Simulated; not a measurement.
For zinc-blende HgTe, BLYP (plane waves, PAW) gives:

```
Item                                  Value
-----------------------------  ------------
lattice constant a                  6.834 Å
bulk modulus                       26.3 GPa
cohesive energy                1.06 eV/atom
band gap at the measured cell       0.00 eV
```

Question: What does PBE0 (plane waves, PAW) give for the same quantities?

Answer: 
- lattice constant a: 6.558 Å (falls by 4.0 %)
- bulk modulus: 41.5 GPa (increases by 58 %)
- cohesive energy: 1.47 eV/atom (rises by 0.41 eV/atom)
- band gap at the measured cell: 0.51 eV (goes up by 0.51 eV)

For comparison: lattice constant a 6.46 Å (measured, room temperature, no zero-point or thermal correction; as tabulated in Cava et al. (2013), arXiv:1302.1059); bulk modulus 42.3 GPa (measured, temperature not stated, not corrected to a static lattice; as tabulated in Toher et al. (2017), arXiv:1611.05714).

Changes are worked out from the printed values.

Unless a cell is named, each level is at its own relaxed cell (BLYP 39.90, PBE0 35.25 Å³/atom).

Levels without +SOC leave out spin–orbit coupling, which shifts energies and cells of such heavy elements.

Spin–orbit coupling is included only where a level's name says +SOC; with heavier elements it mostly lowers gaps and can invert bands. A gap of zero means that the bands touch or overlap. Density-functional gaps are differences of (generalised) Kohn–Sham levels.

Caveats: BLYP's cell is over a tenth larger in volume than the published zinc-blende one, which is the level's own overestimate. The program's density-functional and Hartree–Fock values are scalar-relativistic unless marked +SOC, with PAW data made under PBE.
